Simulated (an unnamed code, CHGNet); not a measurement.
How well does each level of theory give the lattice parameter a of rock-salt SrS?

Reference value: 6.024 Å (measured, temperature not stated, no zero-point or thermal correction; as tabulated in Roshan et al. (2021), arXiv:2110.13857).

Task: What do CHGNet-r²SCAN, LDA, PBE, PBEsol, r²SCAN, B3LYP (VWN-RPA form), Hartree–Fock give, and how far is each from the reference?

Result: 
```json
[
 {"level (code)": "CHGNet-r²SCAN", "value (Å)": "6.039", "difference (%)": "+0.25"},
 {"level (code)": "LDA (unnamed code)", "value (Å)": "5.904", "difference (%)": "-1.99"},
 {"level (code)": "PBE (unnamed code)", "value (Å)": "6.057", "difference (%)": "+0.55"},
 {"level (code)": "PBEsol (unnamed code)", "value (Å)": "5.970", "difference (%)": "-0.90"},
 {"level (code)": "r²SCAN (unnamed code)", "value (Å)": "6.043", "difference (%)": "+0.32"},
 {"level (code)": "B3LYP (VWN-RPA form) (unnamed code)", "value (Å)": "6.105", "difference (%)": "+1.34"},
 {"level (code)": "Hartree–Fock (unnamed code)", "value (Å)": "6.213", "difference (%)": "+3.14"}
]
```

The reference's temperature isn't stated, so close values are not ranked against it. Off by more than 1.25 %, or 1.75 % on the side where a correction would as a rule narrow the miss (bounds picked here): Hartree–Fock (+3.14 %), LDA (-1.99 %), B3LYP (VWN-RPA form) (+1.34 %).

The measured value isn't corrected to a static lattice, so vibrations enter the comparison. A static lattice is as a rule a little smaller than the measured one.  Cutoffs and k meshes differ between the levels. The unnamed code's density-functional and Hartree–Fock values are scalar-relativistic unless marked +SOC, with PAW data made under PBE.

Machine-learned potentials (CHGNet-r²SCAN) are trained on DFT data: a solid inside that data is no test of them.

Differences are worked out from the printed values.

The unnamed code is a quantum-chemistry and plane-wave program.
